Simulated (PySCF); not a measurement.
B3LYP has the VWN-RPA correlation part, as in Gaussian. 

These are PySCF 2.14.0 with B3LYP-D3(BJ)/def2-TZVP values and carry that method's errors.

```python
import json, numpy as np
from pyscf import gto, dft
from fastk import lowrank_exchange
atoms = """
F     -0.878961    -1.377654     0.000254
Al    -0.000012     0.000022     0.000073
F      1.632564    -0.072446    -0.000069
F     -0.753591     1.450078    -0.000258
"""
def scf(charge, spin, dm0=None):
    mol = gto.M(atom=atoms, basis='def2-tzvp', ecp={}, charge=charge, spin=spin, verbose=4, max_memory=5040)
    mf = dft.KS(mol, xc='b3lyp').density_fit(auxbasis="def2-universal-jkfit")
    mf.disp = 'd3bj'
    mf.grids.level = 3
    mf.conv_tol = 1e-8
    mf.max_cycle = 60
    mf.kernel(dm0)
    if not mf.converged:
        mf = mf.newton().run(mf.mo_coeff, mf.mo_occ).undo_soscf()
    return mf
mf = scf(0, 0)
lowrank_exchange(mf)  # same exchange matrices as the stock routine, built faster for response steps
e, occ = np.ravel(mf.mo_energy), np.ravel(mf.mo_occ)
ev = 27.211386245988
occupied, empty = np.sort(e[occ > 0]) * ev, np.sort(e[occ == 0]) * ev
print("highest occupied levels (eV):", np.round(occupied[-6:], 3))
print("lowest empty levels (eV):", np.round(empty[:6], 3))
res = dict(converged=bool(mf.converged), energy=mf.e_tot, dispersion=float(mf.get_dispersion()) if mf.do_disp() else 0.0, nlc=bool(mf.do_nlc()), nao=mf.mol.nao, cycles=mf.cycles,
           occupied=occupied[-8:].tolist(), empty=empty[:8].tolist(), dipole=mf.dip_moment().tolist(), s2=float(mf.spin_square()[0]),
           mulliken=mf.mulliken_pop(verbose=3)[1].tolist(), meta_lowdin=mf.mulliken_meta(verbose=3)[1].tolist())
mf.grids = dft.gen_grid.Grids(mf.mol).set(level=1).build()  # coarser grid for the response steps
for singlet, n in ((True, 6), (False, 3)):
    td = mf.TDA(); td.singlet = singlet; td.nstates = n; td.conv_tol = 1e-4; td.kernel(); td.analyze(verbose=3)
    res["singlets" if singlet else "triplets"] = dict(e=(td.e * ev).tolist(), converged=np.ravel(td.converged).tolist(), f=td.oscillator_strength().tolist() if singlet else None)
dm = mf.make_rdm1()
res["vertical"] = []
for charge, spin in [(1, 1)]:
    ion = scf(charge, spin, np.array([dm / 2, dm / 2]) if dm.ndim == 2 else dm.sum(0))
    res["vertical"].append(dict(charge=charge, spin=spin, energy=ion.e_tot, converged=bool(ion.converged), s2=float(ion.spin_square()[0]), homo=float(np.ravel(ion.mo_energy)[np.ravel(ion.mo_occ) > 0].max() * ev)))
json.dump(res, open("result.json", "w"))
```

Output (fastk is a local helper that only speeds up exchange builds; the second block of atomic charges is the meta-Löwdin one):

```
nuclear repulsion = 159.090524288998
number of shells = 46
number of NR pGTOs = 201
number of NR cGTOs = 130
basis = def2-tzvp
ecp = {}

******** <class 'pyscf.df.df_jk.DFRKS'> ********
method = DFRKS
initial guess = minao
damping factor = 0
level_shift factor = 0
DIIS = <class 'pyscf.scf.diis.CDIIS'>
diis_start_cycle = 1
diis_space = 8
diis_damp = 0
SCF conv_tol = 1e-08
SCF conv_tol_grad = None
SCF max_cycles = 60
direct_scf = False
XC library pyscf.dft.libxc version 7.1.2
    S. Lehtola, C. Steigemann, M. J. T. Oliveira, and M. A. L. Marques,  SoftwareX 7, 1–5 (2018)
XC functionals = b3lyp
    P. J. Stephens, F. J. Devlin, C. F. Chabalowski, and M. J. Frisch,  J. Phys. Chem. 98, 11623 (1994)
radial grids:
    Treutler-Ahlrichs [JCP 102, 346 (1995); DOI:10.1063/1.469408] (M4) radial grids

becke partition: Becke, JCP 88, 2547 (1988); DOI:10.1063/1.454033
grids dens level: 3
symmetrized grids: False
small_rho_cutoff = 0
Initial guess from minao.
tot grids = 61968
******** <class 'pyscf.df.df.DF'> ********
auxbasis = def2-universal-jkfit
Calc dispersion correction with DFTD3.
Parameters: xc=b3lyp, version=d3bj, atm=False
init E= -542.370494870684
  HOMO = -0.530319824440252  LUMO = -0.11219364488538  gap/eV = 11.37779
cycle= 1 E= -542.182097580021  delta_E= 0.188  |g|= 1.07  |ddm|= 2.04
  HOMO = -0.269478590053341  LUMO = -0.0554013614110644  gap/eV = 5.82534
cycle= 2 E= -541.788958673702  delta_E= 0.393  |g|= 1.97  |ddm|= 1.34
  HOMO = -0.420670425167876  LUMO = -0.0717996050269872  gap/eV = 9.49326
cycle= 3 E= -542.36090884089  delta_E= -0.572  |g|= 0.0155  |ddm|= 0.848
  HOMO = -0.418348338295833  LUMO = -0.0701900908896472  gap/eV = 9.47387
cycle= 4 E= -542.360924642643  delta_E= -1.58e-05  |g|= 0.00911  |ddm|= 0.0133
  HOMO = -0.419240150707817  LUMO = -0.0705445454906741  gap/eV = 9.48849
cycle= 5 E= -542.36093355937  delta_E= -8.92e-06  |g|= 0.00182  |ddm|= 0.00273
  HOMO = -0.419426761191371  LUMO = -0.0705135695741531  gap/eV = 9.49441
cycle= 6 E= -542.360934047883  delta_E= -4.89e-07  |g|= 7.86e-05  |ddm|= 0.00123
  HOMO = -0.419423656271281  LUMO = -0.0705153218546753  gap/eV = 9.49428
cycle= 7 E= -542.360934048904  delta_E= -1.02e-09  |g|= 1.46e-05  |ddm|= 3.95e-05
  HOMO = -0.419422164976134  LUMO = -0.0705153014786175  gap/eV = 9.49424
Extra cycle  E= -542.360934048861  delta_E= 4.29e-11  |g|= 2.28e-05  |ddm|= 1.38e-05
converged SCF energy = -542.360934048861
highest occupied levels (eV): [-12.404 -12.09  -12.09  -11.896 -11.896 -11.413]
lowest empty levels (eV): [-1.919 -0.455  1.705  1.706  4.168  5.142]
Calc dispersion correction with DFTD3.
Parameters: xc=b3lyp, version=d3bj, atm=False
Dipole moment(X, Y, Z, Debye): -0.00010,  0.00021,  0.00075
 ** Mulliken atomic charges  **
charge of    0F =     -0.32305
charge of    1Al =      0.96915
charge of    2F =     -0.32305
charge of    3F =     -0.32305
 ** Mulliken atomic charges  **
charge of    0F =     -0.52413
charge of    1Al =      1.57240
charge of    2F =     -0.52413
charge of    3F =     -0.52414
tot grids = 22256

******** <class 'pyscf.tdscf.rks.TDA'> for <class 'pyscf.df.df_jk.DFRKS'> ********
nstates = 6 singlet
deg_eia_thresh = 1.000e-03
wfnsym = None
conv_tol = 0.0001
eigh lindep = 1e-12
eigh level_shift = 0
eigh max_cycle = 100

Excitation energies (eV)
[8.12422365 8.5913584  8.59160201 8.90911416 8.90923118 9.35393301]

** Singlet excitation energies and oscillator strengths **
Excited State   1:      8.12422 eV    152.61 nm  f=0.0000
Excited State   2:      8.59136 eV    144.31 nm  f=0.0000
Excited State   3:      8.59160 eV    144.31 nm  f=0.0000
Excited State   4:      8.90911 eV    139.17 nm  f=0.0650
Excited State   5:      8.90923 eV    139.16 nm  f=0.0650
Excited State   6:      9.35393 eV    132.55 nm  f=0.1691

******** <class 'pyscf.tdscf.rks.TDA'> for <class 'pyscf.df.df_jk.DFRKS'> ********
nstates = 3 triplet
deg_eia_thresh = 1.000e-03
wfnsym = None
conv_tol = 0.0001
eigh lindep = 1e-12
eigh level_shift = 0
eigh max_cycle = 100

Excitation energies (eV)
[7.88987447 8.31104444 8.31132434]

** Triplet excitation energies and oscillator strengths **
Excited State   1:      7.88987 eV    157.14 nm  f=0.0000
Excited State   2:      8.31104 eV    149.18 nm  f=0.0000
Excited State   3:      8.31132 eV    149.18 nm  f=0.0000

nuclear repulsion = 159.090524288998
number of shells = 46
number of NR pGTOs = 201
number of NR cGTOs = 130
basis = def2-tzvp
ecp = {}

******** <class 'pyscf.df.df_jk.DFUKS'> ********
method = DFUKS
initial guess = minao
damping factor = 0
level_shift factor = 0
DIIS = <class 'pyscf.scf.diis.CDIIS'>
diis_start_cycle = 1
diis_space = 8
diis_damp = 0
SCF conv_tol = 1e-08
SCF conv_tol_grad = None
SCF max_cycles = 60
direct_scf = False
number electrons alpha = 20  beta = 19
XC library pyscf.dft.libxc version 7.1.2
    S. Lehtola, C. Steigemann, M. J. T. Oliveira, and M. A. L. Marques,  SoftwareX 7, 1–5 (2018)
XC functionals = b3lyp
    P. J. Stephens, F. J. Devlin, C. F. Chabalowski, and M. J. Frisch,  J. Phys. Chem. 98, 11623 (1994)
radial grids:
    Treutler-Ahlrichs [JCP 102, 346 (1995); DOI:10.1063/1.469408] (M4) radial grids

becke partition: Becke, JCP 88, 2547 (1988); DOI:10.1063/1.454033
grids dens level: 3
symmetrized grids: False
small_rho_cutoff = 0
tot grids = 61968
******** <class 'pyscf.df.df.DF'> ********
auxbasis = def2-universal-jkfit
Calc dispersion correction with DFTD3.
Parameters: xc=b3lyp, version=d3bj, atm=False
init E= -542.360934048861
  alpha nocc = 20  HOMO = -0.419424760628493  LUMO = -0.0705154037713745
  beta  nocc = 19  HOMO = -0.437169768671788  LUMO = -0.419424760628492

WARN: HOMO -0.419424760628493 >= LUMO -0.419424760628492

cycle= 1 E= -541.787413096974  delta_E= 0.574  |g|= 0.362  |ddm|= 0.499
  alpha nocc = 20  HOMO = -0.829449877804772  LUMO = -0.344095309899565
  beta  nocc = 19  HOMO = -0.789374829037869  LUMO = -0.729177662242343
  HOMO = -0.789374829038  LUMO = -0.729177662242  gap/eV = 1.63805
cycle= 2 E= -541.764178198994  delta_E= 0.0232  |g|= 0.513  |ddm|= 0.357
  alpha nocc = 20  HOMO = -0.753544765706854  LUMO = -0.326734258399668
  beta  nocc = 19  HOMO = -0.714692696186909  LUMO = -0.649015590342685
  HOMO = -0.714692696187  LUMO = -0.649015590343  gap/eV = 1.78717
cycle= 3 E= -541.83454008004  delta_E= -0.0704  |g|= 0.0278  |ddm|= 0.198
  alpha nocc = 20  HOMO = -0.743791979670461  LUMO = -0.316003769257406
  beta  nocc = 19  HOMO = -0.701692910416778  LUMO = -0.635622125672938
  HOMO = -0.701692910417  LUMO = -0.635622125673  gap/eV = 1.79788
cycle= 4 E= -541.834813458921  delta_E= -0.000273  |g|= 0.0107  |ddm|= 0.0315
  alpha nocc = 20  HOMO = -0.742991921618419  LUMO = -0.316716737554181
  beta  nocc = 19  HOMO = -0.700040256216101  LUMO = -0.633926557949486
  HOMO = -0.700040256216  LUMO = -0.633926557949  gap/eV = 1.79905
cycle= 5 E= -541.834804270085  delta_E= 9.19e-06  |g|= 0.0113  |ddm|= 0.0112
  alpha nocc = 20  HOMO = -0.743247191311312  LUMO = -0.31679580075977
  beta  nocc = 19  HOMO = -0.700089403001914  LUMO = -0.633889457236243
  HOMO = -0.700089403002  LUMO = -0.633889457236  gap/eV = 1.80139
cycle= 6 E= -541.834819263515  delta_E= -1.5e-05  |g|= 0.00946  |ddm|= 0.0116
  alpha nocc = 20  HOMO = -0.744130319936396  LUMO = -0.316943076878225
  beta  nocc = 19  HOMO = -0.700489237756055  LUMO = -0.633891983266722
  HOMO = -0.700489237756  LUMO = -0.633891983267  gap/eV = 1.81220
cycle= 7 E= -541.834854283238  delta_E= -3.5e-05  |g|= 0.00045  |ddm|= 0.0055
  alpha nocc = 20  HOMO = -0.744200407852941  LUMO = -0.316929499711215
  beta  nocc = 19  HOMO = -0.700503803924579  LUMO = -0.633900963965871
  HOMO = -0.700503803925  LUMO = -0.633900963966  gap/eV = 1.81236
cycle= 8 E= -541.834854362111  delta_E= -7.89e-08  |g|= 9.76e-05  |ddm|= 0.000342
  alpha nocc = 20  HOMO = -0.744205156611593  LUMO = -0.316932227913505
  beta  nocc = 19  HOMO = -0.700499688180964  LUMO = -0.633895372811118
  HOMO = -0.700499688181  LUMO = -0.633895372811  gap/eV = 1.81240
cycle= 9 E= -541.834854358232  delta_E= 3.88e-09  |g|= 0.000149  |ddm|= 0.000131
  alpha nocc = 20  HOMO = -0.74420159206106  LUMO = -0.316930310673399
  beta  nocc = 19  HOMO = -0.700493506947463  LUMO = -0.633890646528542
  HOMO = -0.700493506947  LUMO = -0.633890646529  gap/eV = 1.81236
cycle= 10 E= -541.834854364811  delta_E= -6.58e-09  |g|= 7.32e-05  |ddm|= 0.000126
  alpha nocc = 20  HOMO = -0.744193943665647  LUMO = -0.316932379562559
  beta  nocc = 19  HOMO = -0.700490573657921  LUMO = -0.633895748307182
  HOMO = -0.700490573658  LUMO = -0.633895748307  gap/eV = 1.81214
Extra cycle  E= -541.834854309314  delta_E= 5.55e-08  |g|= 0.000385  |ddm|= 0.000261
converged SCF energy = -541.834854309314  <S^2> = 0.75751212  2S+1 = 2.0074981
```

Cost: about 40 core-seconds (a rough figure).
